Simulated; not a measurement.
# AlH3+ (doublet): B3LYP, r2SCANh over a scan of the distance Al1–H3, cc-pVTZ

Aim: run AlH3+ (doublet) with these functionals over a scan of the distance Al1–H3, and hold them against the top wave-function level at the same points.

The runs use an electronic-structure code, Gaussian basis; cc-pVTZ, all electrons in the functionals.

The runs, in order: B3LYP, r2SCANh, at 1.243 Å; 1.411 Å; 1.560 Å; 1.722 Å; 1.913 Å; 2.125 Å; 2.513 Å; 2.820 Å; 3.411 Å; 4.190 Å; 5.419 Å.

20 further runs of the same task are left out: 20 for a known fault of the program.

**1. The geometry**

The geometry derives from a PBE0/def2-TZVP stationary point (not a proven minimum). One bond is set to the value named and the two fragments are kept rigid.

4 atoms, charge 1, spin multiplicity 2.

Atoms are counted from 1 here; the program's logs count them from 0.

Bond lengths: Al1–H2 1.560 Å, Al1–H3 1.560 Å. Angles: H2–Al1–H3 167.6°.

No dispersion term is added. B3LYP takes the VWN-RPA correlation.

The geometry shown and the zero of energy belong to the point 1.560 Å. The yardstick, FCI, and other wave-function levels (R restricted, U unrestricted, valence and pair active spaces) come from earlier runs.

**2. B3LYP, 1.243 Å**

in.yaml

```yaml
crystal:
  periodic: [false, false, false]
  atoms:
    - {symbol: Al, position_ang: [0.000000, 0.058298, 0.010599]}
    - {symbol: H, position_ang: [0.000000, 0.227340, -1.540599]}
    - {symbol: H, position_ang: [0.000000, 0.192958, 1.246283]}
    - {symbol: H, position_ang: [0.000000, -1.980874, 0.010599]}
basis:
  gaussian: {orbitals: cc-pVTZ}
total_charge: 1
magnetization: {spin_polarized: true, initial_magnetization: 1}
hamiltonian: {xc: {name: B3LYP}}
```

Launch:

```
$ dft run in.yaml --threads 1 --pin off --events-out ev --progress --plain --max-ram 4096MiB --backend cpu
```

The program printed:

```text
Functional definition: B3LYP
  name "B3LYP"
  cite "Stephens, Devlin, Chabalowski & Frisch, J. Phys. Chem. 98, 11623 (1994) doi:10.1021/j100096a001"
  cite "Becke, Phys. Rev. A 38, 3098 (1988) doi:10.1103/PhysRevA.38.3098"
  cite "Lee, Yang & Parr, Phys. Rev. B 37, 785 (1988) doi:10.1103/PhysRevB.37.785"
  cite "Vosko, Wilk & Nusair, Can. J. Phys. 58, 1200 (1980) doi:10.1139/p80-159"
  parameter a0 = 0.2
  parameter ax = 0.72
  parameter ac = 0.81
  exchange = (1 - a0 - ax)*slater_x + ax*b88_x + a0*exact_x
  correlation = (1 - ac)*vwn_rpa_c + ac*lyp_c
465 factors; their error is unknown
mean field evaluation 1: about -6633.1584 eV, gradient 1.1e1 eV
mean field evaluation 2: about -6634.0322 eV, gradient 3.9e0 eV
mean field evaluation 4: about -6634.1880 eV, gradient 1.3e-1 eV
mean field evaluation 8: about -6634.2015 eV, gradient 1.9e-2 eV
mean field evaluation 16: about -6634.2015 eV, gradient 3.4e-5 eV
mean field -6634.20150937 eV, -243.8024086459 hartree, gradient 3.4e-5 eV, S^2 0.752494; 0 other end points of the search recorded, 0 dependent functions left out
reference -6634.20172813 eV, -243.8024166853 hartree; 8, 7 occupied and 68, 69 virtual orbitals, 465 factors
Total energy: -6634.20172813 eV, -243.8024166853 hartree
```

Run time: 1 s. Hardware: 1 thread of AMD EPYC 7R13, shared host.

From the report: ⟨S²⟩ of the determinant 0.752 (pure doublet: 0.75).

**3. B3LYP, 1.411 Å**

in.yaml

```yaml
crystal:
  periodic: [false, false, false]
  atoms:
    - {symbol: Al, position_ang: [0.000000, 0.057687, 0.004988]}
    - {symbol: H, position_ang: [0.000000, 0.226729, -1.546210]}
    - {symbol: H, position_ang: [0.000000, 0.210546, 1.407684]}
    - {symbol: H, position_ang: [0.000000, -1.981485, 0.004988]}
basis:
  gaussian: {orbitals: cc-pVTZ}
total_charge: 1
magnetization: {spin_polarized: true, initial_magnetization: 1}
hamiltonian: {xc: {name: B3LYP}}
```

Launched as before.

The program printed, shortened:

```text
Functional definition: B3LYP
  name "B3LYP"
  cite "Stephens, Devlin, Chabalowski & Frisch, J. Phys. Chem. 98, 11623 (1994) doi:10.1021/j100096a001"
  cite "Becke, Phys. Rev. A 38, 3098 (1988) doi:10.1103/PhysRevA.38.3098"
  cite "Lee, Yang & Parr, Phys. Rev. B 37, 785 (1988) doi:10.1103/PhysRevB.37.785"
  cite "Vosko, Wilk & Nusair, Can. J. Phys. 58, 1200 (1980) doi:10.1139/p80-159"
[...]
465 factors; their error is unknown
[...]
mean field -6635.16304158 eV, -243.8377443028 hartree, gradient 4.9e-5 eV, S^2 0.752654; 0 other end points of the search recorded, 0 dependent functions left out
reference -6635.16326267 eV, -243.8377524278 hartree; 8, 7 occupied and 68, 69 virtual orbitals, 465 factors
Total energy: -6635.16326267 eV, -243.8377524278 hartree
```

Run time: 1.1 s. Hardware: 1 thread of AMD EPYC 7R13, shared host.

From the report: ⟨S²⟩ of the determinant 0.753 (pure doublet: 0.75).

**4. B3LYP, 1.560 Å**

in.yaml

```yaml
crystal:
  periodic: [false, false, false]
  atoms:
    - {symbol: Al, position_ang: [0.000000, 0.057143, 0.000000]}
    - {symbol: H, position_ang: [0.000000, 0.226182, -1.551199]}
    - {symbol: H, position_ang: [0.000000, 0.226189, 1.551197]}
    - {symbol: H, position_ang: [0.000000, -1.982029, 0.000004]}
basis:
  gaussian: {orbitals: cc-pVTZ}
total_charge: 1
magnetization: {spin_polarized: true, initial_magnetization: 1}
hamiltonian: {xc: {name: B3LYP}}
```

Same command.

The program printed, shortened:

```text
Functional definition: B3LYP
  name "B3LYP"
  cite "Stephens, Devlin, Chabalowski & Frisch, J. Phys. Chem. 98, 11623 (1994) doi:10.1021/j100096a001"
  cite "Becke, Phys. Rev. A 38, 3098 (1988) doi:10.1103/PhysRevA.38.3098"
  cite "Lee, Yang & Parr, Phys. Rev. B 37, 785 (1988) doi:10.1103/PhysRevB.37.785"
  cite "Vosko, Wilk & Nusair, Can. J. Phys. 58, 1200 (1980) doi:10.1139/p80-159"
[...]
465 factors; their error is unknown
[...]
mean field -6635.35821120 eV, -243.8449166541 hartree, gradient 3.1e-5 eV, S^2 0.752997; 0 other end points of the search recorded, 0 dependent functions left out
reference -6635.35843183 eV, -243.8449247624 hartree; 8, 7 occupied and 68, 69 virtual orbitals, 465 factors
Total energy: -6635.35843183 eV, -243.8449247624 hartree
```

It took 0.97 s on 1 thread of AMD EPYC 7R13, shared host.

From the report: ⟨S²⟩ of the determinant 0.753 (pure doublet: 0.75).

**5. B3LYP, 1.722 Å**

in.yaml

```yaml
crystal:
  periodic: [false, false, false]
  atoms:
    - {symbol: Al, position_ang: [0.000000, 0.056555, -0.005397]}
    - {symbol: H, position_ang: [0.000000, 0.225597, -1.556595]}
    - {symbol: H, position_ang: [0.000000, 0.243107, 1.706468]}
    - {symbol: H, position_ang: [0.000000, -1.982617, -0.005397]}
basis:
  gaussian: {orbitals: cc-pVTZ}
total_charge: 1
magnetization: {spin_polarized: true, initial_magnetization: 1}
hamiltonian: {xc: {name: B3LYP}}
```

The command is unchanged.

The program printed, shortened:

```text
Functional definition: B3LYP
  name "B3LYP"
  cite "Stephens, Devlin, Chabalowski & Frisch, J. Phys. Chem. 98, 11623 (1994) doi:10.1021/j100096a001"
  cite "Becke, Phys. Rev. A 38, 3098 (1988) doi:10.1103/PhysRevA.38.3098"
  cite "Lee, Yang & Parr, Phys. Rev. B 37, 785 (1988) doi:10.1103/PhysRevB.37.785"
  cite "Vosko, Wilk & Nusair, Can. J. Phys. 58, 1200 (1980) doi:10.1139/p80-159"
[...]
465 factors; their error is unknown
[...]
mean field -6635.20025297 eV, -243.8391117964 hartree, gradient 2.5e-5 eV, S^2 0.754021; 0 other end points of the search recorded, 0 dependent functions left out
reference -6635.20047686 eV, -243.8391200241 hartree; 8, 7 occupied and 68, 69 virtual orbitals, 465 factors
Total energy: -6635.20047686 eV, -243.8391200241 hartree
```

Wall time 1 s (1 thread of AMD EPYC 7R13, shared host).

From the report: ⟨S²⟩ of the determinant 0.754 (pure doublet: 0.75).

From 1.560 Å: +0.158 eV.

**6. B3LYP, 1.913 Å**

in.yaml

```yaml
crystal:
  periodic: [false, false, false]
  atoms:
    - {symbol: Al, position_ang: [0.000000, 0.055860, -0.011775]}
    - {symbol: H, position_ang: [0.000000, 0.224902, -1.562973]}
    - {symbol: H, position_ang: [0.000000, 0.263103, 1.889966]}
    - {symbol: H, position_ang: [0.000000, -1.983312, -0.011775]}
basis:
  gaussian: {orbitals: cc-pVTZ}
total_charge: 1
magnetization: {spin_polarized: true, initial_magnetization: 1}
hamiltonian: {xc: {name: B3LYP}}
```

Launched as before.

The program printed, shortened:

```text
Functional definition: B3LYP
  name "B3LYP"
  cite "Stephens, Devlin, Chabalowski & Frisch, J. Phys. Chem. 98, 11623 (1994) doi:10.1021/j100096a001"
  cite "Becke, Phys. Rev. A 38, 3098 (1988) doi:10.1103/PhysRevA.38.3098"
  cite "Lee, Yang & Parr, Phys. Rev. B 37, 785 (1988) doi:10.1103/PhysRevB.37.785"
  cite "Vosko, Wilk & Nusair, Can. J. Phys. 58, 1200 (1980) doi:10.1139/p80-159"
[...]
465 factors; their error is unknown
[...]
mean field -6634.78046998 eV, -243.8236850560 hartree, gradient 7.5e-5 eV, S^2 0.758619; 0 other end points of the search recorded, 0 dependent functions left out
reference -6634.78069672 eV, -243.8236933886 hartree; 8, 7 occupied and 68, 69 virtual orbitals, 465 factors
Total energy: -6634.78069672 eV, -243.8236933886 hartree
```

Wall time 0.94 s (1 thread of AMD EPYC 7R13, shared host).

From the report: ⟨S²⟩ of the determinant 0.759 (pure doublet: 0.75).

From 1.560 Å: +0.578 eV.

**7. B3LYP, 2.125 Å**

in.yaml

```yaml
crystal:
  periodic: [false, false, false]
  atoms:
    - {symbol: Al, position_ang: [0.000000, 0.055088, -0.018855]}
    - {symbol: H, position_ang: [0.000000, 0.224130, -1.570053]}
    - {symbol: H, position_ang: [0.000000, 0.285299, 2.093638]}
    - {symbol: H, position_ang: [0.000000, -1.984084, -0.018855]}
basis:
  gaussian: {orbitals: cc-pVTZ}
total_charge: 1
magnetization: {spin_polarized: true, initial_magnetization: 1}
hamiltonian: {xc: {name: B3LYP}}
```

Launched as before.

The program printed, shortened:

```text
Functional definition: B3LYP
  name "B3LYP"
  cite "Stephens, Devlin, Chabalowski & Frisch, J. Phys. Chem. 98, 11623 (1994) doi:10.1021/j100096a001"
  cite "Becke, Phys. Rev. A 38, 3098 (1988) doi:10.1103/PhysRevA.38.3098"
  cite "Lee, Yang & Parr, Phys. Rev. B 37, 785 (1988) doi:10.1103/PhysRevB.37.785"
  cite "Vosko, Wilk & Nusair, Can. J. Phys. 58, 1200 (1980) doi:10.1139/p80-159"
[...]
465 factors; their error is unknown
[...]
mean field -6634.23189496 eV, -243.8035252957 hartree, gradient 7.2e-5 eV, S^2 0.784499; 2 other end points of the search recorded, 0 dependent functions left out
reference -6634.23212423 eV, -243.8035337213 hartree; 8, 7 occupied and 68, 69 virtual orbitals, 465 factors
Total energy: -6634.23212423 eV, -243.8035337213 hartree
```

Run time: 1.1 s. Hardware: 1 thread of AMD EPYC 7R13, shared host.

From the report: ⟨S²⟩ of the determinant 0.784 (pure doublet: 0.75).

From 1.560 Å: +1.126 eV.

**8. B3LYP, 2.513 Å**

in.yaml

```yaml
crystal:
  periodic: [false, false, false]
  atoms:
    - {symbol: Al, position_ang: [0.000000, 0.053676, -0.031812]}
    - {symbol: H, position_ang: [0.000000, 0.222718, -1.583010]}
    - {symbol: H, position_ang: [0.000000, 0.325921, 2.466398]}
    - {symbol: H, position_ang: [0.000000, -1.985496, -0.031812]}
basis:
  gaussian: {orbitals: cc-pVTZ}
total_charge: 1
magnetization: {spin_polarized: true, initial_magnetization: 1}
hamiltonian: {xc: {name: B3LYP}}
```

Same command.

The program printed, shortened:

```text
Functional definition: B3LYP
  name "B3LYP"
  cite "Stephens, Devlin, Chabalowski & Frisch, J. Phys. Chem. 98, 11623 (1994) doi:10.1021/j100096a001"
  cite "Becke, Phys. Rev. A 38, 3098 (1988) doi:10.1103/PhysRevA.38.3098"
  cite "Lee, Yang & Parr, Phys. Rev. B 37, 785 (1988) doi:10.1103/PhysRevB.37.785"
  cite "Vosko, Wilk & Nusair, Can. J. Phys. 58, 1200 (1980) doi:10.1139/p80-159"
[...]
465 factors; their error is unknown
[...]
mean field -6633.45109777 eV, -243.7748315284 hartree, gradient 7.6e-6 eV, S^2 0.926430; 0 other end points of the search recorded, 0 dependent functions left out
reference -6633.45133106 eV, -243.7748401018 hartree; 8, 7 occupied and 68, 69 virtual orbitals, 465 factors
Total energy: -6633.45133106 eV, -243.7748401018 hartree
```

Run time: 1 s. Hardware: 1 thread of AMD EPYC 7R13, shared host.

From the report: ⟨S²⟩ of the determinant 0.926 (pure doublet: 0.75).

From 1.560 Å: +1.907 eV.

**9. B3LYP, 2.820 Å**

in.yaml

```yaml
crystal:
  periodic: [false, false, false]
  atoms:
    - {symbol: Al, position_ang: [0.000000, 0.052559, -0.042064]}
    - {symbol: H, position_ang: [0.000000, 0.221601, -1.593262]}
    - {symbol: H, position_ang: [0.000000, 0.358062, 2.761339]}
    - {symbol: H, position_ang: [0.000000, -1.986613, -0.042064]}
basis:
  gaussian: {orbitals: cc-pVTZ}
total_charge: 1
magnetization: {spin_polarized: true, initial_magnetization: 1}
hamiltonian: {xc: {name: B3LYP}}
```

Same command.

The program printed, shortened:

```text
Functional definition: B3LYP
  name "B3LYP"
  cite "Stephens, Devlin, Chabalowski & Frisch, J. Phys. Chem. 98, 11623 (1994) doi:10.1021/j100096a001"
  cite "Becke, Phys. Rev. A 38, 3098 (1988) doi:10.1103/PhysRevA.38.3098"
  cite "Lee, Yang & Parr, Phys. Rev. B 37, 785 (1988) doi:10.1103/PhysRevB.37.785"
  cite "Vosko, Wilk & Nusair, Can. J. Phys. 58, 1200 (1980) doi:10.1139/p80-159"
[...]
465 factors; their error is unknown
[...]
mean field -6633.12853195 eV, -243.7629774531 hartree, gradient 4.3e-5 eV, S^2 0.996746; 0 other end points of the search recorded, 0 dependent functions left out
reference -6633.12877078 eV, -243.7629862301 hartree; 8, 7 occupied and 68, 69 virtual orbitals, 465 factors
Total energy: -6633.12877078 eV, -243.7629862301 hartree
```

Run time: 0.94 s. Hardware: 1 thread of AMD EPYC 7R13, shared host.

From the report: ⟨S²⟩ of the determinant 0.997 (pure doublet: 0.75).

From 1.560 Å: +2.230 eV.

**10. B3LYP, 3.411 Å**

in.yaml

```yaml
crystal:
  periodic: [false, false, false]
  atoms:
    - {symbol: Al, position_ang: [0.000000, 0.050408, -0.061800]}
    - {symbol: H, position_ang: [0.000000, 0.219450, -1.612998]}
    - {symbol: H, position_ang: [0.000000, 0.419937, 3.329124]}
    - {symbol: H, position_ang: [0.000000, -1.988764, -0.061800]}
basis:
  gaussian: {orbitals: cc-pVTZ}
total_charge: 1
magnetization: {spin_polarized: true, initial_magnetization: 1}
hamiltonian: {xc: {name: B3LYP}}
```

The command is unchanged.

The program printed, shortened:

```text
Functional definition: B3LYP
  name "B3LYP"
  cite "Stephens, Devlin, Chabalowski & Frisch, J. Phys. Chem. 98, 11623 (1994) doi:10.1021/j100096a001"
  cite "Becke, Phys. Rev. A 38, 3098 (1988) doi:10.1103/PhysRevA.38.3098"
  cite "Lee, Yang & Parr, Phys. Rev. B 37, 785 (1988) doi:10.1103/PhysRevB.37.785"
  cite "Vosko, Wilk & Nusair, Can. J. Phys. 58, 1200 (1980) doi:10.1139/p80-159"
[...]
465 factors; their error is unknown
[...]
mean field -6632.86052096 eV, -243.7531282311 hartree, gradient 9.3e-6 eV, S^2 1.022804; 4 other end points of the search recorded, 0 dependent functions left out
reference -6632.86076717 eV, -243.7531372789 hartree; 8, 7 occupied and 68, 69 virtual orbitals, 465 factors
Total energy: -6632.86076717 eV, -243.7531372789 hartree
```

It took 3.5 s on 1 thread of AMD EPYC 7R13, shared host.

From the report: ⟨S²⟩ of the determinant 1.023 (pure doublet: 0.75).

From 1.560 Å: +2.498 eV.

**11. B3LYP, 4.190 Å**

in.yaml

```yaml
crystal:
  periodic: [false, false, false]
  atoms:
    - {symbol: Al, position_ang: [0.000000, 0.047573, -0.087814]}
    - {symbol: H, position_ang: [0.000000, 0.216615, -1.639012]}
    - {symbol: H, position_ang: [0.000000, 0.501494, 4.077526]}
    - {symbol: H, position_ang: [0.000000, -1.991599, -0.087814]}
basis:
  gaussian: {orbitals: cc-pVTZ}
total_charge: 1
magnetization: {spin_polarized: true, initial_magnetization: 1}
hamiltonian: {xc: {name: B3LYP}}
```

Same command.

The program printed, shortened:

```text
Functional definition: B3LYP
  name "B3LYP"
  cite "Stephens, Devlin, Chabalowski & Frisch, J. Phys. Chem. 98, 11623 (1994) doi:10.1021/j100096a001"
  cite "Becke, Phys. Rev. A 38, 3098 (1988) doi:10.1103/PhysRevA.38.3098"
  cite "Lee, Yang & Parr, Phys. Rev. B 37, 785 (1988) doi:10.1103/PhysRevB.37.785"
  cite "Vosko, Wilk & Nusair, Can. J. Phys. 58, 1200 (1980) doi:10.1139/p80-159"
[...]
465 factors; their error is unknown
[...]
mean field -6632.74211887 eV, -243.7487770344 hartree, gradient 1.0e-5 eV, S^2 1.035299; 7 other end points of the search recorded, 0 dependent functions left out
reference -6632.74237879 eV, -243.7487865862 hartree; 8, 7 occupied and 68, 69 virtual orbitals, 465 factors
Total energy: -6632.74237879 eV, -243.7487865862 hartree
```

Wall time 3.4 s (1 thread of AMD EPYC 7R13, shared host).

From the report: ⟨S²⟩ of the determinant 1.035 (pure doublet: 0.75).

From 1.560 Å: +2.616 eV.

**12. B3LYP, 5.419 Å**

in.yaml

```yaml
crystal:
  periodic: [false, false, false]
  atoms:
    - {symbol: Al, position_ang: [0.000000, 0.043101, -0.128856]}
    - {symbol: H, position_ang: [0.000000, 0.212143, -1.680054]}
    - {symbol: H, position_ang: [0.000000, 0.630165, 5.258251]}
    - {symbol: H, position_ang: [0.000000, -1.996071, -0.128856]}
basis:
  gaussian: {orbitals: cc-pVTZ}
total_charge: 1
magnetization: {spin_polarized: true, initial_magnetization: 1}
hamiltonian: {xc: {name: B3LYP}}
```

The command is unchanged.

The program printed, shortened:

```text
Functional definition: B3LYP
  name "B3LYP"
  cite "Stephens, Devlin, Chabalowski & Frisch, J. Phys. Chem. 98, 11623 (1994) doi:10.1021/j100096a001"
  cite "Becke, Phys. Rev. A 38, 3098 (1988) doi:10.1103/PhysRevA.38.3098"
  cite "Lee, Yang & Parr, Phys. Rev. B 37, 785 (1988) doi:10.1103/PhysRevB.37.785"
  cite "Vosko, Wilk & Nusair, Can. J. Phys. 58, 1200 (1980) doi:10.1139/p80-159"
[...]
465 factors; their error is unknown
[...]
mean field -6632.70088598 eV, -243.7472617536 hartree, gradient 1.3e-5 eV, S^2 1.041663; 9 other end points of the search recorded, 0 dependent functions left out
reference -6632.70115971 eV, -243.7472718131 hartree; 8, 7 occupied and 68, 69 virtual orbitals, 465 factors
Total energy: -6632.70115971 eV, -243.7472718131 hartree
```

Run time: 4.1 s. Hardware: 1 thread of AMD EPYC 7R13, shared host.

From the report: ⟨S²⟩ of the determinant 1.042 (pure doublet: 0.75).

From 1.560 Å: +2.657 eV.

**13. r2SCANh, 1.243 Å**

in.yaml

```yaml
crystal:
  periodic: [false, false, false]
  atoms:
    - {symbol: Al, position_ang: [0.000000, 0.058298, 0.010599]}
    - {symbol: H, position_ang: [0.000000, 0.227340, -1.540599]}
    - {symbol: H, position_ang: [0.000000, 0.192958, 1.246283]}
    - {symbol: H, position_ang: [0.000000, -1.980874, 0.010599]}
basis:
  gaussian: {orbitals: cc-pVTZ}
total_charge: 1
magnetization: {spin_polarized: true, initial_magnetization: 1}
hamiltonian: {xc: {name: r2SCANh}}
```

Same command.

The program printed, shortened:

```text
Functional definition: r2SCANh
  name "r2SCANh"
  cite "Bursch, Neugebauer, Ehlert & Grimme, J. Chem. Phys. 156, 134105 (2022) doi:10.1063/5.0086040"
  cite "Furness, Kaplan, Ning, Perdew & Sun, J. Phys. Chem. Lett. 11, 8208 (2020) doi:10.1021/acs.jpclett.0c02405"
  cite "Furness, Kaplan, Ning, Perdew & Sun, J. Phys. Chem. Lett. 11, 9248 (2020) doi:10.1021/acs.jpclett.0c03077"
  parent r2scan
[...]
453 factors; their error is unknown
[...]
mean field -6632.57394529 eV, -243.7425967693 hartree, gradient 1.1e-5 eV, S^2 0.753812; 0 other end points of the search recorded, 0 dependent functions left out
reference -6632.57395954 eV, -243.7425972932 hartree; 8, 7 occupied and 68, 69 virtual orbitals, 453 factors
Total energy: -6632.57395954 eV, -243.7425972932 hartree
```

It took 1.8 s on 1 thread of AMD EPYC 7R13, shared host.

From the report: ⟨S²⟩ of the determinant 0.754 (pure doublet: 0.75).

**14. r2SCANh, 1.411 Å**

in.yaml

```yaml
crystal:
  periodic: [false, false, false]
  atoms:
    - {symbol: Al, position_ang: [0.000000, 0.057687, 0.004988]}
    - {symbol: H, position_ang: [0.000000, 0.226729, -1.546210]}
    - {symbol: H, position_ang: [0.000000, 0.210546, 1.407684]}
    - {symbol: H, position_ang: [0.000000, -1.981485, 0.004988]}
basis:
  gaussian: {orbitals: cc-pVTZ}
total_charge: 1
magnetization: {spin_polarized: true, initial_magnetization: 1}
hamiltonian: {xc: {name: r2SCANh}}
```

The command is unchanged.

The program printed, shortened:

```text
Functional definition: r2SCANh
  name "r2SCANh"
  cite "Bursch, Neugebauer, Ehlert & Grimme, J. Chem. Phys. 156, 134105 (2022) doi:10.1063/5.0086040"
  cite "Furness, Kaplan, Ning, Perdew & Sun, J. Phys. Chem. Lett. 11, 8208 (2020) doi:10.1021/acs.jpclett.0c02405"
  cite "Furness, Kaplan, Ning, Perdew & Sun, J. Phys. Chem. Lett. 11, 9248 (2020) doi:10.1021/acs.jpclett.0c03077"
  parent r2scan
[...]
453 factors; their error is unknown
[...]
mean field -6633.54914794 eV, -243.7784348056 hartree, gradient 1.3e-5 eV, S^2 0.754103; 0 other end points of the search recorded, 0 dependent functions left out
reference -6633.54916241 eV, -243.7784353375 hartree; 8, 7 occupied and 68, 69 virtual orbitals, 453 factors
Total energy: -6633.54916241 eV, -243.7784353375 hartree
```

Run time: 1.8 s. Hardware: 1 thread of AMD EPYC 7R13, shared host.

From the report: ⟨S²⟩ of the determinant 0.754 (pure doublet: 0.75).

**15. r2SCANh, 1.560 Å**

in.yaml

```yaml
crystal:
  periodic: [false, false, false]
  atoms:
    - {symbol: Al, position_ang: [0.000000, 0.057143, 0.000000]}
    - {symbol: H, position_ang: [0.000000, 0.226182, -1.551199]}
    - {symbol: H, position_ang: [0.000000, 0.226189, 1.551197]}
    - {symbol: H, position_ang: [0.000000, -1.982029, 0.000004]}
basis:
  gaussian: {orbitals: cc-pVTZ}
total_charge: 1
magnetization: {spin_polarized: true, initial_magnetization: 1}
hamiltonian: {xc: {name: r2SCANh}}
```

The command is unchanged.

The program printed, shortened:

```text
Functional definition: r2SCANh
  name "r2SCANh"
  cite "Bursch, Neugebauer, Ehlert & Grimme, J. Chem. Phys. 156, 134105 (2022) doi:10.1063/5.0086040"
  cite "Furness, Kaplan, Ning, Perdew & Sun, J. Phys. Chem. Lett. 11, 8208 (2020) doi:10.1021/acs.jpclett.0c02405"
  cite "Furness, Kaplan, Ning, Perdew & Sun, J. Phys. Chem. Lett. 11, 9248 (2020) doi:10.1021/acs.jpclett.0c03077"
  parent r2scan
[...]
453 factors; their error is unknown
[...]
mean field -6633.75116882 eV, -243.7858589360 hartree, gradient 4.0e-5 eV, S^2 0.754719; 0 other end points of the search recorded, 0 dependent functions left out
reference -6633.75118340 eV, -243.7858594717 hartree; 8, 7 occupied and 68, 69 virtual orbitals, 453 factors
Total energy: -6633.75118340 eV, -243.7858594717 hartree
```

It took 1.8 s on 1 thread of AMD EPYC 7R13, shared host.

From the report: ⟨S²⟩ of the determinant 0.755 (pure doublet: 0.75).

[end of part 1 of 2]
